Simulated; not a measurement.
TiFe (CsCl type, Pm-3m), plane-wave PAW PBEsol, all energies at zero smearing, with the estimated change up to a 700 eV cutoff added, with one set of potentials and settings (totals compare only within such a set). Cell of 2 atoms (1 Ti, 1 Fe): -6923.700 eV.

| element | reference phase | E (eV/atom) |
|---|---|---|
| Ti | P6/mmm, 3 atoms in the cell | -2473.9117 |
| Fe | Im-3m, 1 atoms in the cell, spin-polarised | -4448.8520 |

Formation energy per atom, worked out: (-6923.700 − 1×(-2473.9117) − 1×(-4448.8520))/2 = -0.468 eV/atom (-45 kJ per mol of atoms), at 0 K, without zero-point energy or fitted corrections.

Measured, for comparison: ΔH_f (eV/atom) -0.23 [room temperature; 298 K; as given in Amanda Wang, Ryan Kingsbury, Matthew McDermott et al., Scientific Reports (2021), doi:10.1038/s41598-021-94550-5] against -0.47. The calculation is for a static lattice.

The workflow started from an entry of the Crystallography Open Database (COD). Whether it is the stable phase at ambient conditions was not checked. The cell was relaxed with PBEsol under the symmetry of its start; of distortions, only those at the zone centre were tested. The workflow began spin-polarised and lost its moments. The references are the lowest solids computed at this level, not always the standard phases.

Potentials: the later of the program's two PAW sets.
